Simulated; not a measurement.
fcc Pt, work function of the (111) face

Reference value: 5.91 eV (measured, temperature not stated, sources range from 5.91 to 6.10; as tabulated in Tran et al. (2019), arXiv:1902.07811).

### Question
What do LDA, PBE, PBEsol, r²SCAN give, and how far is each from the reference?

### Answer

| level (code) | value (eV) | difference (eV) |
|---|---|---|
| LDA | 6.06 | +0.15 |
| PBE | 5.70 | -0.21 |
| PBEsol | 5.82 | -0.090 |
| r²SCAN | 5.75 | -0.16 |

With a margin of 0.19 eV (twice that across the reference) picked here for doubts on the reference and the settings, and for temperature and zero-point motion, these levels can't be ranked. Within 0.3 eV: LDA, PBE, PBEsol, r²SCAN.

Density-functional levels without +SOC have no spin–orbit coupling. Computed faces are unreconstructed. Each level is taken at its own relaxed cell. The program's density-functional and Hartree–Fock values are scalar-relativistic unless marked +SOC, with PAW data made under PBE.

Differences are worked out from the printed values.

The program is a code for electronic structure.
